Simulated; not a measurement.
# CH3Si (doublet): PBE, r2SCAN, PBE0, B3LYP over a scan of the distance Si1–C2, cc-pVTZ, part 2 of 3

Gaussian basis; cc-pVTZ, all electrons in the functionals.

## Step 12: r2SCAN, 3.433 Å

The input, in.yaml:

```yaml
crystal:
  periodic: [false, false, false]
  atoms:
    - {symbol: Si, position_ang: [-0.008729, 0.000000, 0.922554]}
    - {symbol: C, position_ang: [0.039293, -0.000002, -2.510110]}
    - {symbol: H, position_ang: [0.624442, -1.216386, 1.499668]}
    - {symbol: H, position_ang: [0.624637, 1.216284, 1.499669]}
    - {symbol: H, position_ang: [-1.474064, 0.000118, 1.205061]}
basis:
  gaussian: {orbitals: cc-pVTZ}
magnetization: {spin_polarized: true, initial_magnetization: 1}
hamiltonian: {xc: {name: r2SCAN}}
```

Command:

```bash
$ dft run in.yaml --threads 2 --pin off --events-out ev --progress --plain --max-ram 15360MiB --backend cuda --devices 0, --max-vram 18GiB
```

The log of the run, cut to the lines that bear on the results:

```text
Functional definition: r2SCAN
  name "r2SCAN"
  cite "Furness, Kaplan, Ning, Perdew & Sun, J. Phys. Chem. Lett. 11, 8208 (2020) doi:10.1021/acs.jpclett.0c02405"
  cite "Furness, Kaplan, Ning, Perdew & Sun, J. Phys. Chem. Lett. 11, 9248 (2020) doi:10.1021/acs.jpclett.0c03077"
  parent r2scan
[...]
619 factors; their error is unknown
[...]
mean field -8953.95829043 eV, -329.0518979625 hartree, gradient 8.6e-6 eV, S^2 1.633020; 17 other end points of the search recorded, 0 dependent functions left out
reference -8953.95830346 eV, -329.0518984413 hartree; 12, 11 occupied and 94, 95 virtual orbitals, 619 factors
Total energy: -8953.95830346 eV, -329.0518984413 hartree
```

It took 14 s on 1 × H100 (card shared with other runs) with 2 threads of AMD EPYC 7R13, shared host; peak host memory 0.79 GiB.

From the report: ⟨S²⟩ of the determinant 1.633 (pure doublet: 0.75). The determinant of r2SCAN (⟨S²⟩ 1.63) is far from a pure spin state, so its energy mixes those of several spin states; that is harmless only where they are near-degenerate.

From 1.890 Å: +2.676 eV.

## Step 13: r2SCAN, 5.039 Å

The input, in.yaml:

```yaml
crystal:
  periodic: [false, false, false]
  atoms:
    - {symbol: Si, position_ang: [-0.014987, 0.000001, 1.369848]}
    - {symbol: C, position_ang: [0.055500, -0.000003, -3.668659]}
    - {symbol: H, position_ang: [0.618184, -1.216385, 1.946962]}
    - {symbol: H, position_ang: [0.618379, 1.216285, 1.946963]}
    - {symbol: H, position_ang: [-1.480322, 0.000118, 1.652355]}
basis:
  gaussian: {orbitals: cc-pVTZ}
magnetization: {spin_polarized: true, initial_magnetization: 1}
hamiltonian: {xc: {name: r2SCAN}}
output: {forces: true}
```

Same command.

The log of the run:

```text
Functional definition: r2SCAN
  name "r2SCAN"
  cite "Furness, Kaplan, Ning, Perdew & Sun, J. Phys. Chem. Lett. 11, 8208 (2020) doi:10.1021/acs.jpclett.0c02405"
  cite "Furness, Kaplan, Ning, Perdew & Sun, J. Phys. Chem. Lett. 11, 9248 (2020) doi:10.1021/acs.jpclett.0c03077"
  parent r2scan
  parameter k0 = 0.174
  parameter k1 = 0.065
  parameter a1 = 4.9479
  exchange = r2scan_x(k0 = k0, k1 = k1, a1 = a1)
  correlation = r2scan_c
619 factors; their error is unknown
mean field evaluation 1: about -8944.6713 eV, gradient 1.9e1 eV
mean field evaluation 2: about -8769.0295 eV, gradient 1.1e2 eV
mean field evaluation 4: about -8791.4271 eV, gradient 9.5e1 eV
mean field evaluation 8: about -8953.7332 eV, gradient 5.8e-2 eV
mean field evaluation 16: about -8953.7060 eV, gradient 9.0e-6 eV
mean field evaluation 32: about -8953.7060 eV, gradient 4.7e-5 eV
mean field evaluation 64: about -8953.7061 eV, gradient 4.6e-4 eV
mean field evaluation 96: about -8953.7078 eV, gradient 1.9e-1 eV
mean field evaluation 128: about -8953.1828 eV, gradient 2.9e-2 eV
mean field evaluation 160: about -8953.7060 eV, gradient 9.1e-7 eV
mean field evaluation 192: about -8953.7048 eV, gradient 2.6e-2 eV
mean field evaluation 224: about -8953.7062 eV, gradient 7.4e-5 eV
mean field evaluation 256: about -8953.1744 eV, gradient 9.6e-3 eV
mean field evaluation 288: about -8953.7045 eV, gradient 3.0e-3 eV
mean field evaluation 320: about -8953.1749 eV, gradient 1.7e-3 eV
mean field evaluation 352: about -8953.7062 eV, gradient 5.0e-9 eV
mean field evaluation 384: about -8945.5904 eV, gradient 1.7e1 eV
mean field evaluation 416: about -8953.7060 eV, gradient 2.0e-4 eV
mean field evaluation 448: about -8953.1781 eV, gradient 5.8e-2 eV
mean field -8953.70620134 eV, -329.0426338593 hartree, gradient 6.4e-10 eV, S^2 1.756469; 18 other end points of the search recorded, 0 dependent functions left out
the calculation of the forces begins
reference -8953.70621591 eV, -329.0426343946 hartree; 12, 11 occupied and 94, 95 virtual orbitals, 619 factors
Total energy: -8953.70621591 eV, -329.0426343946 hartree
Atom 0 at    -0.014987     0.000001     1.369848 Å, force    -0.087666     0.000265     0.197733 eV/Å
Atom 1 at     0.055500    -0.000003    -3.668659 Å, force    -0.000187    -0.000001     0.018443 eV/Å
Atom 2 at     0.618184    -1.216385     1.946962 Å, force     0.013144    -0.033772    -0.067747 eV/Å
Atom 3 at     0.618379     1.216285     1.946963 Å, force     0.013118     0.033572    -0.067852 eV/Å
Atom 4 at    -1.480322     0.000118     1.652355 Å, force     0.061591    -0.000065    -0.080576 eV/Å
Dipole moment:     0.002188     0.000089    -0.023858 e Å
```

It took 28 s on 1 × H100 (card shared with other runs) with 2 threads of AMD EPYC 7R13, shared host; peak host memory 0.81 GiB.

From the report: ⟨S²⟩ of the determinant 1.756 (pure doublet: 0.75). The determinant of r2SCAN (⟨S²⟩ 1.76) is far from a pure spin state, so its energy mixes those of several spin states; that is harmless only where they are near-degenerate.

From 1.890 Å: +2.928 eV.

## Step 14: PBE0, 1.733 Å

The input, in.yaml:

```yaml
crystal:
  periodic: [false, false, false]
  atoms:
    - {symbol: Si, position_ang: [-0.002105, 0.000000, 0.449081]}
    - {symbol: C, position_ang: [0.022136, -0.000001, -1.283750]}
    - {symbol: H, position_ang: [0.631066, -1.216386, 1.026195]}
    - {symbol: H, position_ang: [0.631261, 1.216284, 1.026196]}
    - {symbol: H, position_ang: [-1.467440, 0.000117, 0.731588]}
basis:
  gaussian: {orbitals: cc-pVTZ}
magnetization: {spin_polarized: true, initial_magnetization: 1}
hamiltonian: {xc: {name: PBE0}}
output: {forces: true, orbitals: {seedname: orbitals}}
```

The command is unchanged.

The log of the run, cut to the lines that bear on the results:

```text
Functional definition: PBE0
  name "PBE0"
  cite "Adamo & Barone, J. Chem. Phys. 110, 6158 (1999) doi:10.1063/1.478522"
  cite "Perdew, Burke & Ernzerhof, Phys. Rev. Lett. 77, 3865 (1996) doi:10.1103/PhysRevLett.77.3865"
  parent pbe
[...]
637 factors; their error is unknown
[...]
mean field -8952.94030229 eV, -329.0144875884 hartree, gradient 9.8e-6 eV, S^2 1.338373; 4 other end points of the search recorded, 0 dependent functions left out
[...]
Atom 1 at     0.022136    -0.000001    -1.283750 Å, force    -0.008110     0.000002    -3.630351 eV/Å
Atom 2 at     0.631066    -1.216386     1.026195 Å, force     0.031983    -0.075555     0.116339 eV/Å
Atom 3 at     0.631261     1.216284     1.026196 Å, force     0.031995     0.075550     0.116339 eV/Å
Atom 4 at    -1.467440     0.000117     0.731588 Å, force    -0.111908     0.000009     0.027286 eV/Å
Dipole moment:    -0.002811     0.000000     0.318038 e Å
```

Run time: 8.5 s. Hardware: 1 × H100 (card shared with other runs) with 2 threads of AMD EPYC 7R13, shared host; peak host memory 0.79 GiB.

From the report: ⟨S²⟩ of the determinant 1.338 (pure doublet: 0.75). The determinant of PBE0 (⟨S²⟩ 1.34) is far from a pure spin state, so its energy mixes those of several spin states; that is harmless only where they are near-degenerate.

The fields below are evaluated on a grid from the run's orbitals.

Frontier orbitals at PBE0/cc-pVTZ (alpha spin), with the share of their density that lies nearest to each atom:

```csv
orbital,energy (eV),lies on
HOMO,-7.26,"C2 77 %; H3, H4 about 9 % each"
LUMO,-3.49,C2 78 %; H5 12 %; Si1 8 %
```

ELF in a plane through or near 3 of the atoms.

Ten even steps from ' ' (0.00) to '@' (1.00):
```
                                                        
                                                        
                                                        
                            ==##%%##++::                
                          ::@@@@@@@@@@@@**..            
          ::----::..    ..++@@@@@@@@@@@@@@++            
        ::++++**++==::....++@@@@@@@@@@@@@@##..          
    ..--**##%%%%%%##**==--++@@@@@@@@@@@@@@++..          
    ::++##@@@@%%####%%%%++--++%%@@@@%%##==..            
  ..--**%%@@@@==--::##@@++..::..====--..                
  ..--**%%@@@@==**--##@@++..::::====--::                
    ::++##@@@@@@%%##%%%%++::==%%@@@@@@##==..            
    ..--**##%%%%%%##**==--++@@@@@@@@@@@@@@++..          
      ..::++++**++==::....++@@@@@@@@@@@@@@##..          
          ::----::..    ..++@@@@@@@@@@@@@@++            
                          ::%%@@@@@@@@@@**..            
                            ==######**--                
                                                        
                                                        
                                                        
```
The map spans 8.4 Å across and 7.6 Å up, centred on the molecule. Atoms in the plane (x, y in Å): C2 (-1.6, 0.0), H3 (0.8, -1.2), H4 (0.8, 1.2).

On the surface of density 0.002 e/bohr³ the electrostatic potential runs from -1.05 V near C2 to 1.49 V near Si1.

The spin density lies nearest to C2 80 %; Si1 7 %.

## Step 15: PBE0, 1.890 Å

The input, in.yaml:

```yaml
crystal:
  periodic: [false, false, false]
  atoms:
    - {symbol: Si, position_ang: [-0.002716, 0.000000, 0.492711]}
    - {symbol: C, position_ang: [0.023717, -0.000001, -1.396758]}
    - {symbol: H, position_ang: [0.630455, -1.216386, 1.069825]}
    - {symbol: H, position_ang: [0.630650, 1.216284, 1.069826]}
    - {symbol: H, position_ang: [-1.468051, 0.000117, 0.775218]}
basis:
  gaussian: {orbitals: cc-pVTZ}
magnetization: {spin_polarized: true, initial_magnetization: 1}
hamiltonian: {xc: {name: PBE0}}
output: {forces: true, orbitals: {seedname: orbitals}}
```

Same command.

The log of the run, cut to the lines that bear on the results:

```text
Functional definition: PBE0
  name "PBE0"
  cite "Adamo & Barone, J. Chem. Phys. 110, 6158 (1999) doi:10.1063/1.478522"
  cite "Perdew, Burke & Ernzerhof, Phys. Rev. Lett. 77, 3865 (1996) doi:10.1103/PhysRevLett.77.3865"
  parent pbe
[...]
637 factors; their error is unknown
[...]
mean field -8953.19934049 eV, -329.0240070665 hartree, gradient 8.1e-6 eV, S^2 1.253826; 2 other end points of the search recorded, 0 dependent functions left out
[...]
Atom 1 at     0.023717    -0.000001    -1.396758 Å, force     0.001128    -0.000000    -0.091708 eV/Å
Atom 2 at     0.630455    -1.216386     1.069825 Å, force     0.018677    -0.040086     0.024643 eV/Å
Atom 3 at     0.630650     1.216284     1.069826 Å, force     0.018684     0.040083     0.024643 eV/Å
Atom 4 at    -1.468051     0.000117     0.775218 Å, force    -0.045547     0.000004     0.015166 eV/Å
Dipole moment:     0.005647    -0.000001     0.322637 e Å
```

It took 4.7 s on 1 × H100 (card shared with other runs) with 2 threads of AMD EPYC 7R13, shared host; peak host memory 0.79 GiB.

From the report: ⟨S²⟩ of the determinant 1.254 (pure doublet: 0.75). The determinant of PBE0 (⟨S²⟩ 1.25) is far from a pure spin state, so its energy mixes those of several spin states; that is harmless only where they are near-degenerate.

## Step 16: PBE0, 2.049 Å

The input, in.yaml:

```yaml
crystal:
  periodic: [false, false, false]
  atoms:
    - {symbol: Si, position_ang: [-0.003337, 0.000000, 0.537091]}
    - {symbol: C, position_ang: [0.025325, -0.000001, -1.511709]}
    - {symbol: H, position_ang: [0.629834, -1.216386, 1.114205]}
    - {symbol: H, position_ang: [0.630029, 1.216284, 1.114206]}
    - {symbol: H, position_ang: [-1.468672, 0.000117, 0.819598]}
basis:
  gaussian: {orbitals: cc-pVTZ}
magnetization: {spin_polarized: true, initial_magnetization: 1}
hamiltonian: {xc: {name: PBE0}}
output: {forces: true, orbitals: {seedname: orbitals}}
```

Launched as before.

The log of the run, cut to the lines that bear on the results:

```text
Functional definition: PBE0
  name "PBE0"
  cite "Adamo & Barone, J. Chem. Phys. 110, 6158 (1999) doi:10.1063/1.478522"
  cite "Perdew, Burke & Ernzerhof, Phys. Rev. Lett. 77, 3865 (1996) doi:10.1103/PhysRevLett.77.3865"
  parent pbe
[...]
637 factors; their error is unknown
[...]
mean field -8953.05948316 eV, -329.0188674046 hartree, gradient 6.1e-6 eV, S^2 1.180346; 4 other end points of the search recorded, 0 dependent functions left out
[...]
Atom 1 at     0.025325    -0.000001    -1.511709 Å, force     0.021077    -0.000003     1.626425 eV/Å
Atom 2 at     0.629834    -1.216386     1.114205 Å, force     0.013920    -0.020607    -0.044165 eV/Å
Atom 3 at     0.630029     1.216284     1.114206 Å, force     0.013923     0.020605    -0.044165 eV/Å
Atom 4 at    -1.468672     0.000117     0.819598 Å, force     0.004648    -0.000000     0.011246 eV/Å
Dipole moment:     0.010753    -0.000001     0.320518 e Å
```

It took 3.1 s on 1 × H100 (card shared with other runs) with 2 threads of AMD EPYC 7R13, shared host; peak host memory 0.79 GiB.

From the report: ⟨S²⟩ of the determinant 1.180 (pure doublet: 0.75).

From 1.890 Å: +0.140 eV.

## Step 17: PBE0, 2.658 Å

The input, in.yaml:

```yaml
crystal:
  periodic: [false, false, false]
  atoms:
    - {symbol: Si, position_ang: [-0.005709, 0.000000, 0.706706]}
    - {symbol: C, position_ang: [0.031471, -0.000002, -1.951034]}
    - {symbol: H, position_ang: [0.627462, -1.216386, 1.283820]}
    - {symbol: H, position_ang: [0.627657, 1.216284, 1.283821]}
    - {symbol: H, position_ang: [-1.471044, 0.000118, 0.989213]}
basis:
  gaussian: {orbitals: cc-pVTZ}
magnetization: {spin_polarized: true, initial_magnetization: 1}
hamiltonian: {xc: {name: PBE0}}
output: {forces: true, orbitals: {seedname: orbitals}}
```

Launched as before.

The log of the run, cut to the lines that bear on the results:

```text
Functional definition: PBE0
  name "PBE0"
  cite "Adamo & Barone, J. Chem. Phys. 110, 6158 (1999) doi:10.1063/1.478522"
  cite "Perdew, Burke & Ernzerhof, Phys. Rev. Lett. 77, 3865 (1996) doi:10.1103/PhysRevLett.77.3865"
  parent pbe
[...]
637 factors; their error is unknown
[...]
mean field -8951.57619802 eV, -328.9643576809 hartree, gradient 5.7e-6 eV, S^2 1.093264; 10 other end points of the search recorded, 0 dependent functions left out
[...]
Atom 1 at     0.031471    -0.000002    -1.951034 Å, force     0.041384    -0.000004     2.483970 eV/Å
Atom 2 at     0.627462    -1.216386     1.283820 Å, force     0.027534    -0.020069    -0.162407 eV/Å
Atom 3 at     0.627657     1.216284     1.283821 Å, force     0.027537     0.020065    -0.162407 eV/Å
Atom 4 at    -1.471044     0.000118     0.989213 Å, force     0.099366    -0.000008    -0.043135 eV/Å
Dipole moment:     0.013973    -0.000001     0.279063 e Å
```

Run time: 3.3 s. Hardware: 1 × H100 (card shared with other runs) with 2 threads of AMD EPYC 7R13, shared host; peak host memory 0.79 GiB.

From the report: ⟨S²⟩ of the determinant 1.093 (pure doublet: 0.75).

From 1.890 Å: +1.623 eV.

## Step 18: PBE0, 3.433 Å

The input, in.yaml:

```yaml
crystal:
  periodic: [false, false, false]
  atoms:
    - {symbol: Si, position_ang: [-0.008729, 0.000000, 0.922554]}
    - {symbol: C, position_ang: [0.039293, -0.000002, -2.510110]}
    - {symbol: H, position_ang: [0.624442, -1.216386, 1.499668]}
    - {symbol: H, position_ang: [0.624637, 1.216284, 1.499669]}
    - {symbol: H, position_ang: [-1.474064, 0.000118, 1.205061]}
basis:
  gaussian: {orbitals: cc-pVTZ}
magnetization: {spin_polarized: true, initial_magnetization: 1}
hamiltonian: {xc: {name: PBE0}}
output: {orbitals: {seedname: orbitals}}
```

Same command.

The log of the run, cut to the lines that bear on the results:

```text
Functional definition: PBE0
  name "PBE0"
  cite "Adamo & Barone, J. Chem. Phys. 110, 6158 (1999) doi:10.1063/1.478522"
  cite "Perdew, Burke & Ernzerhof, Phys. Rev. Lett. 77, 3865 (1996) doi:10.1103/PhysRevLett.77.3865"
  parent pbe
[...]
637 factors; their error is unknown
[...]
mean field -8950.47944355 eV, -328.9240526975 hartree, gradient 9.9e-6 eV, S^2 1.589910; 10 other end points of the search recorded, 0 dependent functions left out
reference -8950.47947407 eV, -328.9240538191 hartree; 12, 11 occupied and 94, 95 virtual orbitals, 637 factors
Total energy: -8950.47947407 eV, -328.9240538191 hartree
```

Wall time 4.7 s (1 × H100 (card shared with other runs) with 2 threads of AMD EPYC 7R13, shared host); peak host memory 0.78 GiB.

From the report: ⟨S²⟩ of the determinant 1.590 (pure doublet: 0.75). The determinant of PBE0 (⟨S²⟩ 1.59) is far from a pure spin state, so its energy mixes those of several spin states; that is harmless only where they are near-degenerate.

From 1.890 Å: +2.720 eV.

## Step 19: PBE0, 5.039 Å

The input, in.yaml:

```yaml
crystal:
  periodic: [false, false, false]
  atoms:
    - {symbol: Si, position_ang: [-0.014987, 0.000001, 1.369848]}
    - {symbol: C, position_ang: [0.055500, -0.000003, -3.668659]}
    - {symbol: H, position_ang: [0.618184, -1.216385, 1.946962]}
    - {symbol: H, position_ang: [0.618379, 1.216285, 1.946963]}
    - {symbol: H, position_ang: [-1.480322, 0.000118, 1.652355]}
basis:
  gaussian: {orbitals: cc-pVTZ}
magnetization: {spin_polarized: true, initial_magnetization: 1}
hamiltonian: {xc: {name: PBE0}}
output: {forces: true, orbitals: {seedname: orbitals}}
```

The command is unchanged.

The log of the run, cut to the lines that bear on the results:

```text
Functional definition: PBE0
  name "PBE0"
  cite "Adamo & Barone, J. Chem. Phys. 110, 6158 (1999) doi:10.1063/1.478522"
  cite "Perdew, Burke & Ernzerhof, Phys. Rev. Lett. 77, 3865 (1996) doi:10.1103/PhysRevLett.77.3865"
  parent pbe
[...]
637 factors; their error is unknown
[...]
mean field -8950.26961566 eV, -328.9163416647 hartree, gradient 2.7e-10 eV, S^2 1.754989; 9 other end points of the search recorded, 0 dependent functions left out
[...]
Atom 1 at     0.055500    -0.000003    -3.668659 Å, force    -0.000404     0.000000     0.014504 eV/Å
Atom 2 at     0.618184    -1.216385     1.946962 Å, force     0.025608    -0.055912    -0.055706 eV/Å
Atom 3 at     0.618379     1.216285     1.946963 Å, force     0.025617     0.055908    -0.055706 eV/Å
Atom 4 at    -1.480322     0.000118     1.652355 Å, force     0.037008    -0.000003    -0.076150 eV/Å
Dipole moment:    -0.001421     0.000000    -0.002697 e Å
```

Run time: 7.5 s. Hardware: 1 × H100 (card shared with other runs) with 2 threads of AMD EPYC 7R13, shared host; peak host memory 0.79 GiB.

From the report: ⟨S²⟩ of the determinant 1.755 (pure doublet: 0.75). The determinant of PBE0 (⟨S²⟩ 1.75) is far from a pure spin state, so its energy mixes those of several spin states; that is harmless only where they are near-degenerate.

From 1.890 Å: +2.930 eV.

## Step 20: B3LYP, 1.733 Å

The input, in.yaml:

```yaml
crystal:
  periodic: [false, false, false]
  atoms:
    - {symbol: Si, position_ang: [-0.002105, 0.000000, 0.449081]}
    - {symbol: C, position_ang: [0.022136, -0.000001, -1.283750]}
    - {symbol: H, position_ang: [0.631066, -1.216386, 1.026195]}
    - {symbol: H, position_ang: [0.631261, 1.216284, 1.026196]}
    - {symbol: H, position_ang: [-1.467440, 0.000117, 0.731588]}
basis:
  gaussian: {orbitals: cc-pVTZ}
magnetization: {spin_polarized: true, initial_magnetization: 1}
hamiltonian: {xc: {name: B3LYP}}
```

Launched as before.

The log of the run, cut to the lines that bear on the results:

```text
Functional definition: B3LYP
  name "B3LYP"
  cite "Stephens, Devlin, Chabalowski & Frisch, J. Phys. Chem. 98, 11623 (1994) doi:10.1021/j100096a001"
  cite "Becke, Phys. Rev. A 38, 3098 (1988) doi:10.1103/PhysRevA.38.3098"
  cite "Lee, Yang & Parr, Phys. Rev. B 37, 785 (1988) doi:10.1103/PhysRevB.37.785"
  cite "Vosko, Wilk & Nusair, Can. J. Phys. 58, 1200 (1980) doi:10.1139/p80-159"
[...]
628 factors; their error is unknown
[...]
mean field -8958.47074596 eV, -329.2177276444 hartree, gradient 6.5e-6 eV, S^2 1.236827; 4 other end points of the search recorded, 0 dependent functions left out
reference -8958.47096154 eV, -329.2177355669 hartree; 12, 11 occupied and 94, 95 virtual orbitals, 628 factors
Total energy: -8958.47096154 eV, -329.2177355669 hartree
```

It took 9.5 s on 1 × H100 (card shared with other runs) with 2 threads of AMD EPYC 7R13, shared host; peak host memory 0.79 GiB.

From the report: ⟨S²⟩ of the determinant 1.237 (pure doublet: 0.75).

## Step 21: B3LYP, 1.890 Å

The input, in.yaml:

```yaml
crystal:
  periodic: [false, false, false]
  atoms:
    - {symbol: Si, position_ang: [-0.002716, 0.000000, 0.492711]}
    - {symbol: C, position_ang: [0.023717, -0.000001, -1.396758]}
    - {symbol: H, position_ang: [0.630455, -1.216386, 1.069825]}
    - {symbol: H, position_ang: [0.630650, 1.216284, 1.069826]}
    - {symbol: H, position_ang: [-1.468051, 0.000117, 0.775218]}
basis:
  gaussian: {orbitals: cc-pVTZ}
magnetization: {spin_polarized: true, initial_magnetization: 1}
hamiltonian: {xc: {name: B3LYP}}
```

Same command.

The log of the run, cut to the lines that bear on the results:

```text
Functional definition: B3LYP
  name "B3LYP"
  cite "Stephens, Devlin, Chabalowski & Frisch, J. Phys. Chem. 98, 11623 (1994) doi:10.1021/j100096a001"
  cite "Becke, Phys. Rev. A 38, 3098 (1988) doi:10.1103/PhysRevA.38.3098"
  cite "Lee, Yang & Parr, Phys. Rev. B 37, 785 (1988) doi:10.1103/PhysRevB.37.785"
  cite "Vosko, Wilk & Nusair, Can. J. Phys. 58, 1200 (1980) doi:10.1139/p80-159"
[...]
628 factors; their error is unknown
[...]
mean field -8958.74615391 eV, -329.2278486998 hartree, gradient 2.4e-6 eV, S^2 1.137937; 4 other end points of the search recorded, 0 dependent functions left out
reference -8958.74637324 eV, -329.2278567603 hartree; 12, 11 occupied and 94, 95 virtual orbitals, 628 factors
Total energy: -8958.74637324 eV, -329.2278567603 hartree
```

Run time: 3.8 s. Hardware: 1 × H100 (card shared with other runs) with 2 threads of AMD EPYC 7R13, shared host; peak host memory 0.79 GiB.

From the report: ⟨S²⟩ of the determinant 1.138 (pure doublet: 0.75).

(Continued in part 3 of 3.)
